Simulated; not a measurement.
**PH₂+ (triplet): correlated methods under varied settings at distance P1–H2 = 1.105 Å**

What do other methods and options give for PH₂+ (triplet) at this geometry, and how long do they take?

The runs use an electronic-structure code, Gaussian basis; the settings change from run to run.

20 further runs of the same task are left out: 16 that didn't finish, 4 set aside as unsound or not needed.

## (1) The system

The geometry derives from a PBE0/def2-TZVP stationary point (not a proven minimum). One bond is set to the value named and the two fragments are kept rigid.

3 atoms, charge 1, spin multiplicity 3.

Atoms are counted from 1 here; the program's logs count them from 0.

Bond lengths: P1–H2 1.105 Å, P1–H3 1.416 Å. Angles: H2–P1–H3 122.2°.

## (2) HF/def2-mTZVP

File in.yaml:

```yaml
crystal:
  periodic: [false, false, false]
  atoms:
    - {symbol: P, position_ang: [0.000000, -0.037221, -0.008320]}
    - {symbol: H, position_ang: [0.000000, 0.496749, -0.975740]}
    - {symbol: H, position_ang: [0.000000, 0.647044, 1.231398]}
basis:
  gaussian: {orbitals: def2-mTZVP, fitting: {mean_field: def2-universal-jkfit}}
total_charge: 1
magnetization: {spin_polarized: true, initial_magnetization: 2}
hamiltonian: {xc: hf, pseudopotentials: {relativity: none}}
scf: {lower_state_search: light}
output: {forces: true, orbitals: {seedname: orbitals}}
```

Started as:

```bash
$ dft run in.yaml --threads 1 --pin off --events-out ev --progress --plain --max-ram 2393MiB
```

Log:

```text
Functional definition: HF
  name "HF"
  cite "Fock, Z. Phys. 61, 126 (1930) doi:10.1007/BF01340294"
  parent pbe
  exchange = exact_x
  correlation = 0
164 factors; integrals over basis functions are off by at most 6.9e-1 eV
mean field evaluation 1: about -9291.0805 eV, gradient 8.2e0 eV
mean field evaluation 2: about -9291.6194 eV, gradient 2.5e0 eV
mean field evaluation 4: about -9291.7063 eV, gradient 2.7e-1 eV
mean field -9291.70819255 eV, -341.4639779304 hartree, gradient 1.7e-5 eV, S^2 2.007482; 0 other end points of the search recorded, 0 dependent functions left out
the calculation of the forces begins
reference -9291.70819255 eV, -341.4639779304 hartree; 9, 7 occupied and 19, 21 virtual orbitals, 164 factors
Total energy: -9291.70819255 eV, -341.4639779304 hartree
Atom 0 at     0.000000    -0.037221    -0.008320 Å, force    -0.000000    -6.942461    13.574372 eV/Å
Atom 1 at     0.000000     0.496749    -0.975740 Å, force    -0.000000     7.221489   -13.016669 eV/Å
Atom 2 at     0.000000     0.647044     1.231398 Å, force     0.000000    -0.279028    -0.557703 eV/Å
Dipole moment:    -0.000000     0.050303     0.049482 e Å
```

Wall time 0.09 s (1 thread of Arm Neoverse V2, shared host).

From the report: ⟨S²⟩ of the determinant 2.007 (pure triplet: 2.00).

## (3) MP2 on ROHF/def2-SVP

File in.yaml:

```yaml
crystal:
  periodic: [false, false, false]
  atoms:
    - {symbol: P, position_ang: [0.000000, -0.037221, -0.008320]}
    - {symbol: H, position_ang: [0.000000, 0.496749, -0.975740]}
    - {symbol: H, position_ang: [0.000000, 0.647044, 1.231398]}
basis:
  gaussian: {orbitals: def2-SVP, point_charges: [{charge: 0.50, position_ang: [3.925, -0.853, -0.887]}]}
total_charge: 1
magnetization: {spin_polarized: false, initial_magnetization: 2}
correlation: {method: mp2, electrons: all}
output: {forces: true}
```

Launched as before.

Log:

```text
Functional definition: HF
  name "HF"
  cite "Fock, Z. Phys. 61, 126 (1930) doi:10.1007/BF01340294"
  parent pbe
  exchange = exact_x
  correlation = 0
264 factors; integrals over basis functions are off by at most 9.5e-4 eV
mean field evaluation 1: about -9286.4450 eV, gradient 8.3e0 eV
mean field evaluation 2: about -9286.4465 eV, gradient 8.3e0 eV
mean field evaluation 4: about -9286.9799 eV, gradient 5.4e-1 eV
mean field evaluation 8: about -9286.9844 eV, gradient 3.3e-4 eV
mean field -9286.98441379 eV, -341.2903822626 hartree, gradient 2.1e-6 eV, S^2 2.000000; 0 other end points of the search recorded, 0 dependent functions left out
mean field evaluation 16: about -9287.0625 eV, gradient 9.1e-2 eV
reference -9286.98441379 eV, -341.2903822626 hartree; 9, 7 occupied and 19, 21 virtual orbitals, 264 factors
second order -2.42613002 eV of doubles, -0.04780019 eV of singles
the calculation of the forces begins
Total energy: -9289.45834399 eV, -341.3812975207 hartree
Atom 0 at     0.000000    -0.037221    -0.008320 Å, force    -0.313988    -7.091052    13.724225 eV/Å
Atom 1 at     0.000000     0.496749    -0.975740 Å, force    -0.036214     7.350455   -13.432643 eV/Å
Atom 2 at     0.000000     0.647044     1.231398 Å, force    -0.019624    -0.174191    -0.211517 eV/Å
Dipole moment:    -0.042924     0.090987     0.073991 e Å
```

It took 0.18 s on 1 thread of Arm Neoverse V2, shared host.

## (4) NEVPT2(4,5)/cc-pVDZ

File in.yaml:

```yaml
crystal:
  periodic: [false, false, false]
  atoms:
    - {symbol: P, position_ang: [0.000000, -0.037221, -0.008320]}
    - {symbol: H, position_ang: [0.000000, 0.496749, -0.975740]}
    - {symbol: H, position_ang: [0.000000, 0.647044, 1.231398]}
basis:
  gaussian: {orbitals: cc-pVDZ}
total_charge: 1
magnetization: {spin_polarized: false, initial_magnetization: 2}
correlation: {method: sc_nevpt2, electrons: all, active_space: {window: {electrons: 4, orbitals: 5}, states: [{multiplicity: 3, weights: [0.5, 1, 1]}]}}
accuracy: high
```

Launched as before.

Log:

```text
Functional definition: HF
  name "HF"
  cite "Fock, Z. Phys. 61, 126 (1930) doi:10.1007/BF01340294"
  parent pbe
  exchange = exact_x
  correlation = 0
546 factors; integrals over basis functions are off by at most 3.0e-9 eV
mean field evaluation 1: about -9291.0338 eV, gradient 8.3e0 eV
mean field evaluation 2: about -9291.0410 eV, gradient 8.3e0 eV
mean field evaluation 4: about -9291.5939 eV, gradient 5.5e-1 eV
mean field evaluation 8: about -9291.5989 eV, gradient 5.0e-4 eV
mean field -9291.59888714 eV, -341.4599610304 hartree, gradient 1.6e-8 eV, S^2 2.000000; 0 other end points of the search recorded, 0 dependent functions left out
reference -9291.59888714 eV, -341.4599610304 hartree; 9, 7 occupied and 19, 21 virtual orbitals, 546 factors
state -9291.80862882 eV, -341.4676688952 hartree
state -9285.55235657 eV, -341.2377551304 hartree
state -9284.98715874 eV, -341.2169844934 hartree
state -9291.80862882 eV, -341.4676688952 hartree; corrected -9294.04789741 eV, -341.5499604979 hartree
state -9285.55235657 eV, -341.2377551304 hartree; corrected -9287.86274032 eV, -341.3226601674 hartree
state -9284.98715874 eV, -341.2169844934 hartree; corrected -9287.20995752 eV, -341.2986708418 hartree
Total energy: -9288.83865862 eV, -341.3585245033 hartree
```

Wall time 0.51 s (1 thread of Arm Neoverse V2, shared host).

From the report: 48 determinants; active occupations (of the averaged states) 1.51, 1.32, 0.84, 0.32, 0.01.

## (5) CCSDT(Q)/B on ROHF/6-31++G**

File in.yaml:

```yaml
crystal:
  periodic: [false, false, false]
  atoms:
    - {symbol: P, position_ang: [0.000000, -0.037221, -0.008320]}
    - {symbol: H, position_ang: [0.000000, 0.496749, -0.975740]}
    - {symbol: H, position_ang: [0.000000, 0.647044, 1.231398]}
basis:
  gaussian: {orbitals: "6-31++G**"}
total_charge: 1
magnetization: {spin_polarized: false, initial_magnetization: 2}
correlation: {method: ccsdt_q_b, electrons: valence}
```

Same command.

Log:

```text
Functional definition: HF
  name "HF"
  cite "Fock, Z. Phys. 61, 126 (1930) doi:10.1007/BF01340294"
  parent pbe
  exchange = exact_x
  correlation = 0
543 factors; integrals over basis functions are off by at most 2.6e-7 eV
mean field evaluation 1: about -9290.6356 eV, gradient 9.2e0 eV
mean field evaluation 2: about -9290.6407 eV, gradient 9.2e0 eV
mean field evaluation 4: about -9291.2391 eV, gradient 6.1e-1 eV
mean field evaluation 8: about -9291.2443 eV, gradient 2.5e-4 eV
mean field evaluation 16: about -9291.2443 eV, gradient 1.1e-6 eV
mean field -9291.24433181 eV, -341.4469313625 hartree, gradient 1.1e-6 eV, S^2 2.000000; 0 other end points of the search recorded, 0 dependent functions left out
5 core orbitals not correlated: weight in the atoms' cores, before any rotation towards them, 1.000 or more for the frozen orbitals, at most 0.000 for the correlated occupied ones
reference -9291.24433181 eV, -341.4469313625 hartree; 4, 2 occupied and 26, 28 virtual orbitals, 543 factors
second order -2.10483732 eV of doubles, -0.04699396 eV of singles
cycle   1  -2.55043811 eV  change   -4.0e-1 eV  update   4.5e-2
cycle   2  -2.74432192 eV  change   -1.9e-1 eV  update   1.9e-2
cycle   3  -2.75561230 eV  change   -1.1e-2 eV  update   5.8e-3
cycle   4  -2.75685591 eV  change   -1.2e-3 eV  update   1.9e-3
cycle   5  -2.75599140 eV  change    8.6e-4 eV  update   7.7e-4
cycle   6  -2.75617279 eV  change   -1.8e-4 eV  update   2.6e-4
cycle   7  -2.75637142 eV  change   -2.0e-4 eV  update   1.0e-4
cycle   8  -2.75632668 eV  change    4.5e-5 eV  update   4.1e-5
cycle   9  -2.75630226 eV  change    2.4e-5 eV  update   1.4e-5
cycle  10  -2.75630855 eV  change   -6.3e-6 eV  update   4.5e-6
cycle  11  -2.75631021 eV  change   -1.7e-6 eV  update   1.8e-6
cycle  12  -2.75630989 eV  change    3.1e-7 eV  update   7.4e-7
cycle  13  -2.75630918 eV  change    7.2e-7 eV  update   2.9e-7
cycle  14  -2.75630903 eV  change    1.5e-7 eV  update   1.2e-7
perturbative correction -0.00060556 eV, -0.0000222540 hartree
Total energy: -9294.00124640 eV, -341.5482461050 hartree
```

It took 4 s on 1 thread of Arm Neoverse V2, shared host.

From the report: correlation -2.7569 eV; T1 0.018; largest double amplitude 0.03.

## (6) BCCD on ROHF/cc-pVDZ

in.yaml: that of step 5 with these lines changed.

```diff
@@ -7,5 +7,7 @@
 basis:
-  gaussian: {orbitals: "6-31++G**"}
+  gaussian: {orbitals: cc-pVDZ}
 total_charge: 1
 magnetization: {spin_polarized: false, initial_magnetization: 2}
-correlation: {method: ccsdt_q_b, electrons: valence}
+correlation: {method: bccd, electrons: outside_noble_gas}
+accuracy: high
+output: {forces: true}
```

Same command.

Log:

```text
Functional definition: HF
  name "HF"
  cite "Fock, Z. Phys. 61, 126 (1930) doi:10.1007/BF01340294"
  parent pbe
  exchange = exact_x
  correlation = 0
546 factors; integrals over basis functions are off by at most 3.0e-9 eV
mean field evaluation 1: about -9291.0338 eV, gradient 8.3e0 eV
mean field evaluation 2: about -9291.0410 eV, gradient 8.3e0 eV
mean field evaluation 4: about -9291.5939 eV, gradient 5.5e-1 eV
mean field evaluation 8: about -9291.5989 eV, gradient 5.0e-4 eV
mean field evaluation 16: about -9291.5877 eV, gradient 1.4e-1 eV
mean field -9291.59888714 eV, -341.4599610304 hartree, gradient 1.6e-8 eV, S^2 2.000000; 0 other end points of the search recorded, 0 dependent functions left out
5 core orbitals not correlated: weight in the atoms' cores, before any rotation towards them, 1.000 or more for the frozen orbitals, at most 0.000 for the correlated occupied ones
reference -9291.59888714 eV, -341.4599610304 hartree; 4, 2 occupied and 19, 21 virtual orbitals, 546 factors
second order -2.15602673 eV of doubles, -0.04758625 eV of singles
cycle   1  -2.64676648 eV  change   -4.4e-1 eV  update   4.5e-2
cycle   2  -2.79133144 eV  change   -1.4e-1 eV  update   1.8e-2
cycle   3  -2.79440028 eV  change   -3.1e-3 eV  update   5.9e-3
cycle   4  -2.79432974 eV  change    7.1e-5 eV  update   1.6e-3
cycle   5  -2.79385205 eV  change    4.8e-4 eV  update   5.0e-4
cycle   6  -2.79397410 eV  change   -1.2e-4 eV  update   2.1e-4
cycle   7  -2.79407127 eV  change   -9.7e-5 eV  update   9.5e-5
cycle   8  -2.79401658 eV  change    5.5e-5 eV  update   3.3e-5
cycle   9  -2.79402731 eV  change   -1.1e-5 eV  update   8.5e-6
cycle  10  -2.79402685 eV  change    4.6e-7 eV  update   2.6e-6
cycle  11  -2.79402691 eV  change   -6.4e-8 eV  update   1.0e-6
cycle  12  -2.79402648 eV  change    4.3e-7 eV  update   3.7e-7
cycle  13  -2.79402671 eV  change   -2.3e-7 eV  update   1.3e-7
cycle  14  -2.79402674 eV  change   -3.0e-8 eV  update   4.3e-8
cycle  15  -2.79402671 eV  change    3.0e-8 eV  update   2.0e-8
cycle  16  -2.79402671 eV  change    2.9e-9 eV  update   1.2e-8
cycle  17  -2.79402658 eV  change    1.3e-7 eV  update   4.3e-8
cycle  18  -2.79402655 eV  change    3.3e-8 eV  update   1.4e-8
cycle  19  -2.79402654 eV  change    3.5e-9 eV  update   4.2e-9
cycle  20  -2.79402654 eV  change   4.5e-10 eV  update   1.4e-9
cycle  21  -2.79402654 eV  change   5.6e-10 eV  update  3.9e-10
the calculation of the forces begins
Total energy: -9294.39291368 eV, -341.5626396120 hartree
Atom 0 at     0.000000    -0.037221    -0.008320 Å, force    -0.000000    -7.364011    13.503413 eV/Å
Atom 1 at     0.000000     0.496749    -0.975740 Å, force     0.000000     7.401563   -13.526324 eV/Å
Atom 2 at     0.000000     0.647044     1.231398 Å, force     0.000000    -0.037552     0.022911 eV/Å
Dipole moment:    -0.000000     0.077084     0.055778 e Å
```

It took 1.2 s on 1 thread of Arm Neoverse V2, shared host.

From the report: correlation -2.7940 eV; largest double amplitude 0.04.

(Continued in part 2 of 2.)
